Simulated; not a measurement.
Results of r²SCAN+rVV10 (plane waves, PAW) for chalcopyrite CuInS2.

Numerical settings: plane-wave cutoff 560 eV, 10×10×10 k mesh, Fermi–Dirac smearing 0.01 eV, no spin polarisation, scalar-relativistic PAW data made under PBE.

Shape and atoms are relaxed at each volume.

The direct gap at Γ against volume; x = 100 ln(V/20.940 Å³). One gap is withheld.

| V (Å³/atom) | x | gap (eV) |
|---|---|---|
| 20.103 | -4.08 | ? |
| 20.522 | -2.02 | 0.427 |
| 20.940 | 0.00 | 0.362 |
| 21.359 | 1.98 | 0.301 |
| 21.778 | 3.92 | 0.243 |

Q: Fit a straight line to the rows shown, give the volume deformation potential and predict the withheld gap.

A: Means of the 4 rows: x̄ = 0.970, ȳ = 0.3332 eV. Σ(x − x̄)(y − ȳ) = -0.6070 and Σ(x − x̄)² = 19.604, so the slope is -0.0310 eV per unit of x, and dE_g/d ln V = -3.1 eV. At x = -4.08: 0.3332 + (-0.0310) × (-4.08 − (0.970)) = 0.490 eV. The run gives 0.494 eV, 0.004 eV above the line.

Measured, for comparison: band gap 1.55 eV (temperature not stated, no zero-point or thermal correction, direct or pseudo-direct at Γ; as tabulated in Ghosh et al. (2024), arXiv:2401.16805).

Spin–orbit coupling is not included.

The program is a first-principles code.
